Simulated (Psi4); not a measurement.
# OF2 (oxygen difluoride), step by step

Wanted: a structure relaxation (M06-2X/def2-SVP), then the harmonic vibrations, then the energy (FNO-CCSD(T)/cc-pVTZ) of OF2 (oxygen difluoride). 

The calculation is run with Psi4 1.11.

**Experimental background.**

From NIST CCCBDB, for the gas: dipole moment 0.3 D.

The runs below are set against these values where they give the same quantity.

### Step 1. Starting point

OF2: 3 atoms, total charge 0, spin state singlet. As SMILES, `FOF`. All atoms were displaced at random from a relaxed shape. The run starts from this shape.

Bond lengths: F1–O2 1.321 Å, O2–F3 1.460 Å. Angles: F1–O2–F3 102.3°.

### Step 2. A structure relaxation at M06-2X/def2-SVP (density fitting) (run 1)

The input, calc.dat:

```
memory 1600 mb

molecule {
  0 1
  F      0.932546    -0.342345     0.500199
  O      0.070467     0.573788     0.095911
  F     -0.978725    -0.234368    -0.518009
}

set {
  basis def2-SVP
  reference rks
  geom_maxiter 60
}

E, wfn = opt('m06-2x', return_wfn=True)
```

Launch:

```
psi4 calc.dat calc.out -n 1
```

calc.out:

```text
Psi4 1.11 release

gradient() will perform analytic gradient computation.

   => Loading Basis Set <=

    Name: DEF2-SVP
    Role: ORBITAL
    Keyword: BASIS

         ---------------------------------------------------------
                                   SCF
                              RKS Reference
                        1 Threads,   1525 MiB Core
         ---------------------------------------------------------

  ==> Geometry <==

    Molecular point group: cs
    Full point group: Cs

    Geometry (in Angstrom), charge = 0, multiplicity = 1:

       Center              X                  Y                   Z               Mass
    ------------   -----------------  -----------------  -----------------  -----------------
         F            1.043681187118    -0.309878872692     0.000000000000    18.998403162730
         O            0.092886302032     0.607681887895     0.000000000000    15.994914619570
         F           -1.121882942160    -0.201733594391     0.000000000000    18.998403162730

  Running in cs symmetry.

  Rotational constants: A =      1.98802  B =      0.37655  C =      0.31659 [cm^-1]
  Rotational constants: A =  59599.47444  B =  11288.68005  C =   9490.99892 [MHz]
  Nuclear repulsion =   74.704752295111319

  Charge       = 0
  Multiplicity = 1
  Electrons    = 26
  Nalpha       = 13
  Nbeta        = 13

  ==> Algorithm <==

  SCF Algorithm Type is DF.
  DIIS enabled.
  MOM disabled.
  Fractional occupation disabled.
  Guess Type is SAD.
  Energy threshold   = 1.00e-08
  Density threshold  = 1.00e-08
  Integral threshold = 1.00e-12

  ==> Primary Basis <==

  Basis Set: DEF2-SVP
    Blend: DEF2-SVP
    Number of shells: 18
    Number of basis functions: 42
    Number of Cartesian functions: 45
    Spherical Harmonics?: true
    Max angular momentum: 2

  ==> DFT Potential <==

   => LibXC <=

    Version 7.1.2

   => Composite Functional: M06-2X <=

    Deriv               =              1
    GGA                 =           TRUE
    Meta                =           TRUE

    Exchange Hybrid     =           TRUE
    MP2 Hybrid          =          FALSE

   => Exchange Functionals <=

    1.0000   XC_HYB_MGGA_X_M06_2X

   => Exact (HF) Exchange <=

    0.5400               HF

   => Correlation Functionals <=

    1.0000   XC_MGGA_C_M06_2X

   => LibXC Density Thresholds  <==

    XC_MGGA_C_M06_2X:  1.00E-12
    XC_HYB_MGGA_X_M06_2X:  1.00E-15

   => Molecular Quadrature <=

    Radial Scheme          =       TREUTLER
    Pruning Scheme         =           NONE
    Nuclear Scheme         =       TREUTLER

    Blocking Scheme        =         OCTREE
    BS radius alpha        =              1
    Pruning alpha          =              1
    Radial Points          =             75
    Spherical Points       =            302
    Total Points           =          63578
    Total Blocks           =            543
    Max Points             =            256
    Max Functions          =             41
    Weights Tolerance      =       1.00E-15

   => Loading Basis Set <=

    Name: (DEF2-SVP AUX)
    Role: JKFIT
    Keyword: DF_BASIS_SCF

  ==> Integral Setup <==

  DFHelper Memory: AOs need 0.004 GiB; user supplied 0.940 GiB.
  SCF_SUBTYPE=INCORE selected. In-core MEM_DF algorithm will be used.
  Using in-core AOs.

  ==> MemDFJK: Density-Fitted J/K Matrices <==

    J tasked:                   Yes
    K tasked:                   Yes
    wK tasked:                   No
    Memory [MiB]:               963
    Algorithm:                 Core
    Schwarz Cutoff:           1E-12
    Mask sparsity (%):       0.2268
    Fitting Condition:        1E-10

   => Auxiliary Basis Set <=

  Basis Set: (DEF2-SVP AUX)
    Blend: DEF2-UNIVERSAL-JKFIT
    Number of shells: 75
    Number of basis functions: 231
    Number of Cartesian functions: 279
    Spherical Harmonics?: true
    Max angular momentum: 4

  Cached 100.0% of DFT collocation blocks in 0.177 [GiB].

  Minimum eigenvalue in the overlap matrix is 2.2766751722E-02.
  Reciprocal condition number of the overlap matrix is 7.4728639358E-03.
    Using symmetric orthogonalization.

  ==> Pre-Iterations <==

  SCF Guess: Superposition of Atomic Densities via on-the-fly atomic UHF (no occupation information).

   -------------------------
    Irrep   Nso     Nmo
   -------------------------
     A'        30      30
     A"        12      12
   -------------------------
    Total      42      42
   -------------------------

  ==> Iterations <==

                           Total Energy        Delta E     RMS |[F,P]|

   @DF-RKS iter SAD:  -273.83858135335544   -2.73839e+02   0.00000e+00
   @DF-RKS iter   1:  -274.27021095959850   -4.31630e-01   1.22925e-02 ADIIS/DIIS
   @DF-RKS iter   2:  -274.23829981874081    3.19111e-02   1.57633e-02 ADIIS/DIIS
   @DF-RKS iter   3:  -274.32221326225095   -8.39134e-02   2.61017e-03 ADIIS/DIIS
   @DF-RKS iter   4:  -274.32455310730995   -2.33985e-03   3.82126e-04 ADIIS/DIIS
   @DF-RKS iter   5:  -274.32460911593159   -5.60086e-05   1.15597e-04 ADIIS/DIIS
   @DF-RKS iter   6:  -274.32461549662401   -6.38069e-06   3.33879e-05 DIIS
   @DF-RKS iter   7:  -274.32461597330530   -4.76681e-07   1.82113e-05 DIIS
   @DF-RKS iter   8:  -274.32461613231010   -1.59005e-07   2.04559e-06 DIIS
   @DF-RKS iter   9:  -274.32461613767907   -5.36897e-09   4.23762e-07 DIIS
   @DF-RKS iter  10:  -274.32461613800967   -3.30601e-10   1.19543e-07 DIIS
   @DF-RKS iter  11:  -274.32461613804145   -3.17755e-11   4.16942e-08 DIIS
   @DF-RKS iter  12:  -274.32461613804412   -2.67164e-12   7.58085e-09 DIIS
  Energy and wave function converged.

  ==> Post-Iterations <==

[... 32 lines left out ...]
    Nuclear Repulsion Energy =             74.7047522951113194
[... 3 lines left out ...]
    Empirical Dispersion Energy =           0.0000000000000000
[... 17 lines left out ...]
 Dipole Y            :         -0.3865630            0.4855517            0.0989887
[... 114 lines left out ...]
	Measures of convergence in internal coordinates in au.
[... 139 lines left out ...]
                           Total Energy        Delta E     RMS |[F,P]|
[... 4 lines left out ...]
   @DF-RKS iter   3:  -274.32906482231601   -2.17243e-04   2.79638e-04 ADIIS/DIIS
[... 3 lines left out ...]
   @DF-RKS iter   7:  -274.32909275317445   -1.13624e-08   6.46381e-07 DIIS
[... 3 lines left out ...]
   @DF-RKS iter  11:  -274.32909275376011    0.00000e+00   2.80151e-09 DIIS
[... 17 lines left out ...]
    Nuclear Repulsion Energy =             75.4186924459695263
[... 3 lines left out ...]
    Empirical Dispersion Energy =           0.0000000000000000
[... 17 lines left out ...]
 Dipole Y            :         -0.3887328            0.4757341            0.0870014
[... 83 lines left out ...]
	Measures of convergence in internal coordinates in au.
[... 90 lines left out ...]
                           Total Energy        Delta E     RMS |[F,P]|
[... 4 lines left out ...]
   @DF-RKS iter   3:  -274.32980561839094   -9.85105e-05   1.94273e-04 ADIIS/DIIS
[... 3 lines left out ...]
   @DF-RKS iter   7:  -274.32981877911283   -3.11661e-09   5.50254e-07 DIIS
[... 3 lines left out ...]
  Energy and wave function converged.
[... 17 lines left out ...]
    One-Electron Energy =                -531.8534406706594382
[... 3 lines left out ...]
    VV10 Nonlocal Energy =                  0.0000000000000000
[... 17 lines left out ...]
 Dipole Z            :          0.0000000            0.0000000            0.0000000
[... 87 lines left out ...]
	   Step    Total Energy     Delta E     Max Force     RMS Force      Max Disp      RMS Disp
[... 87 lines left out ...]
   @DF-RKS iter   0:  -274.32313204957529   -2.74323e+02   9.81318e-04
[... 3 lines left out ...]
   @DF-RKS iter   4:  -274.32988613187467   -1.21740e-06   1.24898e-05 DIIS
[... 3 lines left out ...]
   @DF-RKS iter   8:  -274.32988628443553   -9.60654e-11   4.12522e-08 DIIS
[... 14 lines left out ...]
  @DF-RKS Final Energy:  -274.32988628443701
[... 6 lines left out ...]
    DFT Exchange-Correlation Energy =     -14.0417374709840814
[... 17 lines left out ...]
 Dipole X            :         -0.0234465            0.0333495            0.0099029
[... 82 lines left out ...]
	                                 ==> Convergence Check <==
[... 72 lines left out ...]
    Weights Tolerance      =       1.00E-15
[... 23 lines left out ...]
   @DF-RKS iter   2:  -274.32989128827592   -1.63887e-06   8.60295e-05 DIIS
[... 3 lines left out ...]
   @DF-RKS iter   6:  -274.32989409874085   -1.21046e-08   4.20163e-07 DIIS
[... 3 lines left out ...]
  Energy and wave function converged.
[... 17 lines left out ...]
    One-Electron Energy =                -531.1735880828124436
[... 3 lines left out ...]
    VV10 Nonlocal Energy =                  0.0000000000000000
[... 17 lines left out ...]
 Dipole Z            :          0.0000000            0.0000000            0.0000000
[... 87 lines left out ...]
	   Step    Total Energy     Delta E     Max Force     RMS Force      Max Disp      RMS Disp
[... 71 lines left out ...]
   @DF-RKS iter   1:  -274.32989548925082   -2.70443e-04   2.12692e-05 DIIS
[... 3 lines left out ...]
   @DF-RKS iter   5:  -274.32989578171669   -3.50451e-09   1.27337e-06 DIIS
[... 3 lines left out ...]
  Energy and wave function converged.
[... 1 line left out ...]
  ==> Post-Iterations <==

   Electrons on quadrature grid:
      Ntotal   =   26.0000076524 ; deviation = 7.652e-06

    Orbital Energies [Eh]
    ---------------------

    Doubly Occupied:

       1Ap   -25.331811     2Ap   -25.331711     3Ap   -19.851834
       4Ap    -1.496185     5Ap    -1.361340     6Ap    -1.039931
       7Ap    -0.708301     8Ap    -0.676004     1App   -0.667975
       2App   -0.568913     9Ap    -0.540381    10Ap    -0.532689
       3App   -0.427911

    Virtual:

      11Ap     0.014417    12Ap     0.042818    13Ap     0.857317
       4App    0.918395    14Ap     0.922450    15Ap     0.968270
      16Ap     1.113575    17Ap     1.194162     5App    1.218858
[... 6 lines of this table left out ...]
      29Ap     3.971485    30Ap     4.172372

    Final Occupation by Irrep:
             Ap   App
    DOCC [    10,    3 ]
    NA   [    10,    3 ]
    NB   [    10,    3 ]

  @DF-RKS Final Energy:  -274.32989578240853

   => Energetics <=

    Nuclear Repulsion Energy =             75.5509516279953459
    One-Electron Energy =                -531.1093296585301005
    Two-Electron Energy =                 195.2704985047645891
    DFT Exchange-Correlation Energy =     -14.0420162566383393
    Empirical Dispersion Energy =           0.0000000000000000
    VV10 Nonlocal Energy =                  0.0000000000000000
    Total Energy =                       -274.3298957824085278

Computation Completed

Properties will be evaluated at   0.000000,   0.000000,   0.000000 [a0]

Properties computed using the SCF density matrix

 Multipole Moments:

 ------------------------------------------------------------------------------------
     Multipole            Electronic (a.u.)      Nuclear  (a.u.)        Total (a.u.)
 ------------------------------------------------------------------------------------

 L = 1.  Multiply by 2.5417464519 to convert [e a0] to [Debye]
 Dipole X            :         -0.0260524            0.0323330            0.0062807
 Dipole Y            :         -0.3870047            0.4765454            0.0895407
 Dipole Z            :          0.0000000            0.0000000            0.0000000
 Magnitude           :                                                    0.0897607

 ------------------------------------------------------------------------------------

	total time  =          1 seconds =       0.02 minutes

         ------------------------------------------------------------
                                   SCF GRAD
         ------------------------------------------------------------

  ==> Geometry <==

    Molecular point group: cs
    Full point group: Cs

    Geometry (in Angstrom), charge = 0, multiplicity = 1:

       Center              X                  Y                   Z               Mass
    ------------   -----------------  -----------------  -----------------  -----------------
         F            1.055581121908    -0.323658717113     0.000000000000    18.998403162730
         O            0.040465724268     0.596410203492     0.000000000000    15.994914619570
         F           -1.089649553826    -0.178464024540     0.000000000000    18.998403162730

  Nuclear repulsion =   75.550951627995346

   => Molecular Quadrature <=

    Radial Scheme          =       TREUTLER
    Pruning Scheme         =           NONE
    Nuclear Scheme         =       TREUTLER

    Blocking Scheme        =         OCTREE
    BS radius alpha        =              1
    Pruning alpha          =              1
    Radial Points          =             75
    Spherical Points       =            302
    Total Points           =          63556
    Total Blocks           =            539
    Max Points             =            256
    Max Functions          =             41
    Weights Tolerance      =       1.00E-15

  -Total Gradient:
     Atom            X                  Y                   Z
    ------   -----------------  -----------------  -----------------
       1        0.000020432540    -0.000332543848     0.000000000000
       2        0.000076852791    -0.000323081882     0.000000000000
       3       -0.000171921885    -0.000397534675     0.000000000000

	total time  =          0 seconds =       0.00 minutes

    			-----------------------------------------

    			 OPTKING 3.0: for geometry optimizations

    			        with contributions from

    			-----------------------------------------

	                            ===> Fragment 1 <==

	 Z (Atomic Numbers)          Masses                          Geom
	       9.000000            18.998403          1.99475922 -0.61162633  0.00000000
	       8.000000            15.994915          0.07646914  1.12705194  0.00000000
	       9.000000            18.998403         -2.05913923 -0.33724813  0.00000000

	 - Coordinate -           - BOHR/RAD -       - ANG/DEG -
	 R(1,2)           =         2.588984           1.370031
	 R(2,3)           =         2.589401           1.370252
	 B(1,2,3)         =         1.804234         103.374967

	        --- Internal Coordinate Step in ANG or DEG, aJ/ANG or AJ/DEG ---
	-------------------------------------------------------------------------------
	           Coordinate      Previous         Force          Change          New
	           ----------      --------        ------          ------        ------
	               R(1,2)       1.37003       -0.00017        0.00003       1.37006
	               R(2,3)       1.37025       -0.00122       -0.00022       1.37004
	             B(1,2,3)     103.37497       -0.00001       -0.01574     103.35923
	-------------------------------------------------------------------------------

	                                 ==> Convergence Check <==

	Measures of convergence in internal coordinates in au.

	Criteria marked as inactive (o), active & met (*), and active & unmet ( ).

	----------------------------------------------------------------------------------------------
	   Step    Total Energy     Delta E     Max Force     RMS Force      Max Disp      RMS Disp
	----------------------------------------------------------------------------------------------
	  Convergence Criteria     1.00e-06 *    3.00e-04 *             o    1.20e-03 *             o
	----------------------------------------------------------------------------------------------
	     6    -274.32989578   -1.68e-06      1.48e-04 *    1.09e-04 o    4.07e-04 *    2.85e-04 o  ~
	----------------------------------------------------------------------------------------------

Next Geometry in Ang
	Fragment 1 (Ang)

	    F   1.0554290293  -0.3237119098   0.0000000000
	    O   0.0403847819   0.5964752177   0.0000000000
	    F  -1.0894165189  -0.1784758460   0.0000000000

    Final optimized geometry and variables:
    Molecular point group: cs
    Full point group: Cs

    Geometry (in Angstrom), charge = 0, multiplicity = 1:

    F            1.055581121908    -0.323658717113     0.000000000000
    O            0.040465724268     0.596410203492     0.000000000000
    F           -1.089649553826    -0.178464024540     0.000000000000

    Psi4 run time: 0:00:09.37

[set-up sections that repeat, and orbital energies of the middle runs, are left out above]
```

On the terminal:

```text
Optimizer: Optimization complete!
```

It took 10 s on 1 thread of AMD EPYC 9R45 (Zen 5), shared host; peak memory 0.41 GiB.

The path in brief:

```csv
step,energy from the first frame kept (eV),largest force (eV/Å)
0,0.0000,2.9046
1,-0.1218,1.2273
2,-0.1416,0.3594
3,-0.1434,0.1077
4,-0.1436,0.0329
5,-0.1437,0.0223
```

After the run. Bond lengths: F1–O2 1.370 Å, O2–F3 1.370 Å. Angles: F1–O2–F3 103.4°.

(Part 1 of 2 ends here.)
